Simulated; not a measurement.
**NH2O (doublet): one geometry, many settings at distance N1–O2 = 1.205 Å**

What do other methods and options give for NH2O (doublet) at this geometry, and how long do they take?

Method: the settings change from run to run; program: unnamed code, Gaussian basis.

32 further runs of the same task are left out: 3 for a known fault of the program, 1 for a mislabelled method, 22 that didn't finish, 6 set aside as unsound or not needed.

### Step 1. The system

The geometry derives from a PBE0/def2-TZVP stationary point (not a proven minimum). One bond is set to the value named and the two fragments are kept rigid.

4 atoms, charge 0, spin multiplicity 2.

Atoms are counted from 1 here; the program's logs count them from 0.

Bond lengths: N1–O2 1.205 Å, N1–H3 1.026 Å, O2–H4 0.964 Å. Angles: O2–N1–H3 101.2°, N1–O2–H4 104.4°.

### Step 2. CCSD(T) on ROHF/cc-pVDZ

in.yaml

```yaml
crystal:
  periodic: [false, false, false]
  atoms:
    - {symbol: N, position_ang: [0.000000, -0.157059, 0.621705]}
    - {symbol: O, position_ang: [0.000000, 0.133955, -0.547626]}
    - {symbol: H, position_ang: [0.000000, 0.771176, 1.058693]}
    - {symbol: H, position_ang: [0.000000, -0.714943, -1.005461]}
basis:
  gaussian: {orbitals: cc-pVDZ}
magnetization: {spin_polarized: false, initial_magnetization: 1}
correlation: {method: ccsd_t, electrons: outside_noble_gas}
accuracy: high
```

Command:

```
dft run in.yaml --threads 1 --pin off --events-out ev --progress --plain --max-ram 2393MiB
```

The program printed (excerpt; [...] marks lines left out):

```text
Functional definition: HF
  name "HF"
  cite "Fock, Z. Phys. 61, 126 (1930) doi:10.1007/BF01340294"
  parent pbe
[...]
806 factors; integrals over basis functions are off by at most 3.6e-9 eV
[...]
mean field -3547.52581651 eV, -130.3691691575 hartree, gradient 9.1e-8 eV, S^2 0.750000; 0 other end points of the search recorded, 0 dependent functions left out
[...]
2 core orbitals not correlated: weight in the atoms' cores, before any rotation towards them, 1.000 or more for the frozen orbitals, at most 0.000 for the correlated occupied ones
reference -3547.52581651 eV, -130.3691691575 hartree; 7, 6 occupied and 29, 30 virtual orbitals, 806 factors
second order -8.96951196 eV of doubles, -0.09898984 eV of singles
cycle   1  -9.31766722 eV  change   -2.5e-1 eV  update   6.1e-2
[...]
cycle  21  -9.59175251 eV  change   5.0e-10 eV  update  6.4e-10
perturbative correction -0.20112436 eV, -0.0073911840 hartree
Total energy: -3557.31869339 eV, -130.7290507447 hartree
```

It took 1.3 s on 1 thread of Intel Xeon 6975P-C, shared host.

From the report: correlation -9.7929 eV; T1 0.019; largest double amplitude 0.03.

### Step 3. CCSD on UHF/cc-pVDZ

Edit in.yaml of step 2 so:

```diff
@@ -9,4 +9,4 @@
   gaussian: {orbitals: cc-pVDZ}
-magnetization: {spin_polarized: false, initial_magnetization: 1}
-correlation: {method: ccsd_t, electrons: outside_noble_gas}
-accuracy: high
+magnetization: {spin_polarized: true, initial_magnetization: 1}
+correlation: {method: ccsd, electrons: all, diis_vectors: 4}
+output: {forces: true}
```

The command is unchanged.

The program printed (excerpt; [...] marks lines left out):

```text
Functional definition: HF
  name "HF"
  cite "Fock, Z. Phys. 61, 126 (1930) doi:10.1007/BF01340294"
  parent pbe
[...]
352 factors; integrals over basis functions are off by at most 1.5e-3 eV
[...]
mean field -3547.68109714 eV, -130.3748756152 hartree, gradient 2.9e-6 eV, S^2 0.760323; 0 other end points of the search recorded, 0 dependent functions left out
reference -3547.68109714 eV, -130.3748756152 hartree; 9, 8 occupied and 29, 30 virtual orbitals, 352 factors
second order -9.00628870 eV of doubles, -0.00000000 eV of singles
cycle   1  -9.27658781 eV  change   -2.7e-1 eV  update   5.9e-2
[...]
cycle  12  -9.55254767 eV  change   -2.6e-8 eV  update   7.8e-7
[...]
Total energy: -3557.23364480 eV, -130.7259252670 hartree
Atom 0 at     0.000000    -0.157059     0.621705 Å, force     0.000000    -1.955819    10.415707 eV/Å
Atom 1 at     0.000000     0.133955    -0.547626 Å, force     0.000000     1.802787   -10.578611 eV/Å
Atom 2 at     0.000000     0.771176     1.058693 Å, force    -0.000000     0.177821     0.793606 eV/Å
Atom 3 at     0.000000    -0.714943    -1.005461 Å, force     0.000000    -0.024788    -0.630702 eV/Å
Dipole moment:    -0.000000     0.010588    -0.220921 e Å
```

Wall time 1.8 s (1 thread of Intel Xeon 6975P-C, shared host).

From the report: ⟨S²⟩ of the determinant 0.760 (pure doublet: 0.75); correlation -9.5525 eV; T1 0.013; largest double amplitude 0.03.

### Step 4. CCSDT on ROHF/STO-3G

Edit in.yaml of step 3 so:

```diff
@@ -8,5 +8,5 @@
 basis:
-  gaussian: {orbitals: cc-pVDZ}
-magnetization: {spin_polarized: true, initial_magnetization: 1}
-correlation: {method: ccsd, electrons: all, diis_vectors: 4}
-output: {forces: true}
+  gaussian: {orbitals: STO-3G}
+magnetization: {spin_polarized: false, initial_magnetization: 1}
+correlation: {method: ccsdt, electrons: valence}
+scf: {lower_state_search: off}
```

Same command.

The program printed (excerpt; [...] marks lines left out):

```text
Functional definition: HF
  name "HF"
  cite "Fock, Z. Phys. 61, 126 (1930) doi:10.1007/BF01340294"
  parent pbe
[...]
188 factors; integrals over basis functions are off by at most 4.9e-8 eV
[...]
mean field -3499.93863125 eV, -128.6203723549 hartree, gradient 3.0e-6 eV, S^2 0.750000; 0 other end points of the search recorded, 0 dependent functions left out
2 core orbitals not correlated: weight in the atoms' cores, before any rotation towards them, 1.000 or more for the frozen orbitals, at most 0.000 for the correlated occupied ones
reference -3499.93863125 eV, -128.6203723549 hartree; 7, 6 occupied and 3, 4 virtual orbitals, 188 factors
second order -1.81791406 eV of doubles, -0.02456986 eV of singles
cycle   1  -2.24552515 eV  change   -4.0e-1 eV  update   5.3e-2
[...]
cycle  13  -2.50482405 eV  change    8.3e-8 eV  update   7.3e-7
Total energy: -3502.44345530 eV, -128.7124229409 hartree
Checks for a lower state left out: stability, starts, cluster_reference, orbital_swaps, neighbouring_geometries, increment
```

It took 0.21 s on 1 thread of Intel Xeon 6975P-C, shared host.

From the report: correlation -2.5048 eV; T1 0.014; largest double amplitude 0.06.

### Step 5. BCCD on UHF/cc-pVDZ

in.yaml

```yaml
crystal:
  periodic: [false, false, false]
  atoms:
    - {symbol: N, position_ang: [0.000000, -0.157059, 0.621705]}
    - {symbol: O, position_ang: [0.000000, 0.133955, -0.547626]}
    - {symbol: H, position_ang: [0.000000, 0.771176, 1.058693]}
    - {symbol: H, position_ang: [0.000000, -0.714943, -1.005461]}
basis:
  gaussian: {orbitals: cc-pVDZ}
magnetization: {spin_polarized: true, initial_magnetization: 1}
hamiltonian: {pseudopotentials: {relativity: scalar}}
correlation: {method: bccd, electrons: outside_noble_gas, diis_vectors: 12}
output: {forces: true}
```

Launched as before.

The program printed (excerpt; [...] marks lines left out):

```text
Functional definition: HF
  name "HF"
  cite "Fock, Z. Phys. 61, 126 (1930) doi:10.1007/BF01340294"
  parent pbe
[...]
352 factors; integrals over basis functions are off by at most 1.5e-3 eV
[...]
mean field -3549.75621854 eV, -130.4511349203 hartree, gradient 2.9e-6 eV, S^2 0.760326; 0 other end points of the search recorded, 0 dependent functions left out
2 core orbitals not correlated: weight in the atoms' cores, before any rotation towards them, 1.000 or more for the frozen orbitals, at most 0.000 for the correlated occupied ones
reference -3549.75621854 eV, -130.4511349203 hartree; 7, 6 occupied and 29, 30 virtual orbitals, 352 factors
second order -8.88380586 eV of doubles, -0.00000000 eV of singles
cycle   1  -9.18156404 eV  change   -3.0e-1 eV  update   5.9e-2
[...]
cycle  12  -9.42862197 eV  change   -2.1e-7 eV  update   6.6e-7
[...]
Total energy: -3559.18484051 eV, -130.7976303867 hartree
Relativity: scalar
Atom 0 at     0.000000    -0.157059     0.621705 Å, force     0.000000    -1.985439    10.395498 eV/Å
Atom 1 at     0.000000     0.133955    -0.547626 Å, force     0.000000     1.824966   -10.558765 eV/Å
Atom 2 at     0.000000     0.771176     1.058693 Å, force     0.000000     0.202048     0.797908 eV/Å
Atom 3 at     0.000000    -0.714943    -1.005461 Å, force     0.000000    -0.041576    -0.634641 eV/Å
Dipole moment:    -0.000000     0.010457    -0.220608 e Å
```

Run time: 1.9 s. Hardware: 1 thread of Intel Xeon 6975P-C, shared host.

From the report: ⟨S²⟩ of the determinant 0.760 (pure doublet: 0.75); correlation -9.4286 eV; largest double amplitude 0.03.

### Step 6. BCCD(T) on UHF/def2-SVP

Edit in.yaml of step 5 so:

```diff
@@ -8,6 +8,5 @@
 basis:
-  gaussian: {orbitals: cc-pVDZ}
+  gaussian: {orbitals: def2-SVP}
 magnetization: {spin_polarized: true, initial_magnetization: 1}
-hamiltonian: {pseudopotentials: {relativity: scalar}}
-correlation: {method: bccd, electrons: outside_noble_gas, diis_vectors: 12}
+correlation: {method: bccd_t, electrons: all}
 output: {forces: true}
```

Launched as before.

The program printed (excerpt; [...] marks lines left out):

```text
Functional definition: HF
  name "HF"
  cite "Fock, Z. Phys. 61, 126 (1930) doi:10.1007/BF01340294"
  parent pbe
[...]
376 factors; integrals over basis functions are off by at most 1.5e-3 eV
[...]
mean field -3544.58549973 eV, -130.2611145088 hartree, gradient 2.0e-6 eV, S^2 0.760307; 0 other end points of the search recorded, 0 dependent functions left out
reference -3544.58549973 eV, -130.2611145088 hartree; 9, 8 occupied and 29, 30 virtual orbitals, 376 factors
second order -9.00299569 eV of doubles, -0.00000000 eV of singles
cycle   1  -9.28895867 eV  change   -2.9e-1 eV  update   5.9e-2
[...]
cycle  11  -9.53314681 eV  change   -3.3e-6 eV  update   1.8e-6
perturbative correction -0.21294843 eV, -0.0078257105 hartree
[...]
Total energy: -3554.33159497 eV, -130.6192769026 hartree
Atom 0 at     0.000000    -0.157059     0.621705 Å, force     0.000000    -1.644577    10.050264 eV/Å
Atom 1 at     0.000000     0.133955    -0.547626 Å, force    -0.000000     1.566093   -10.163512 eV/Å
Atom 2 at     0.000000     0.771176     1.058693 Å, force    -0.000000     0.061000     0.799280 eV/Å
Atom 3 at     0.000000    -0.714943    -1.005461 Å, force     0.000000     0.017485    -0.686033 eV/Å
Dipole moment:     0.000000     0.014188    -0.229651 e Å
```

It took 3.7 s on 1 thread of Intel Xeon 6975P-C, shared host.

From the report: ⟨S²⟩ of the determinant 0.760 (pure doublet: 0.75); correlation -9.7461 eV; largest double amplitude 0.03.

### Step 7. CCSDTQ on UHF/STO-3G

Edit in.yaml of step 6 so:

```diff
@@ -8,5 +8,5 @@
 basis:
-  gaussian: {orbitals: def2-SVP}
+  gaussian: {orbitals: STO-3G}
 magnetization: {spin_polarized: true, initial_magnetization: 1}
-correlation: {method: bccd_t, electrons: all}
-output: {forces: true}
+correlation: {method: ccsdtq, electrons: outside_noble_gas}
+accuracy: high
```

The command is unchanged.

The program printed (excerpt; [...] marks lines left out):

```text
Functional definition: HF
  name "HF"
  cite "Fock, Z. Phys. 61, 126 (1930) doi:10.1007/BF01340294"
  parent pbe
[...]
188 factors; integrals over basis functions are off by at most 3.9e-8 eV
[...]
mean field -3499.98397779 eV, -128.6220388096 hartree, gradient 7.9e-9 eV, S^2 0.754291; 0 other end points of the search recorded, 0 dependent functions left out
2 core orbitals not correlated: weight in the atoms' cores, before any rotation towards them, 1.000 or more for the frozen orbitals, at most 0.000 for the correlated occupied ones
reference -3499.98397779 eV, -128.6220388096 hartree; 7, 6 occupied and 3, 4 virtual orbitals, 188 factors
second order -1.80374614 eV of doubles, -0.00000000 eV of singles
cycle   1  -2.19831435 eV  change   -3.9e-1 eV  update   5.3e-2
[...]
cycle  22  -2.46070020 eV  change  -8.8e-10 eV  update  9.8e-10
Total energy: -3502.44467799 eV, -128.7124678739 hartree
```

It took 19 s on 1 thread of Intel Xeon 6975P-C, shared host.

From the report: ⟨S²⟩ of the determinant 0.754 (pure doublet: 0.75); correlation -2.4607 eV; T1 0.013; largest double amplitude 0.06.

### Step 8. The runs in one table

Where basis and cores are those of an earlier UCCSDT(Q)/cc-pVDZ run (-3557.3500 eV), and the state is the same kind, the miss against it is given.

| level | correlated | functions | energy (eV) | from UCCSDT(Q) (meV) | time |
| --- | --- | --- | --- | --- | --- |
| CCSD(T) on ROHF/cc-pVDZ | outside noble gas | 38 | -3557.3187 | 31.3 | 1.3 s |
| CCSD on UHF/cc-pVDZ | all | 38 | -3557.2336 |  | 1.8 s |
| CCSDT on ROHF/STO-3G | valence | 12 | -3502.4435 |  | 0.21 s |
| BCCD on UHF/cc-pVDZ (relativity set) | outside noble gas | 38 | -3559.1848 |  | 1.9 s |
| BCCD(T) on UHF/def2-SVP | all | 38 | -3554.3316 |  | 3.7 s |
| CCSDTQ on UHF/STO-3G | outside noble gas | 12 | -3502.4447 |  | 19 s |

### Step 9. Results

| quantity | value |
| --- | --- |
| runs | 6 |
| quickest | CCSDT on ROHF/STO-3G, 0.21 s |
| slowest | CCSDTQ on UHF/STO-3G, 19 s |

What this shows: Total energies in different bases, with other cores or another treatment of relativity can't be set against each other. CCSDTQ on UHF/STO-3G took 88 times as long as CCSDT on ROHF/STO-3G; the jobs differ in more than the method.
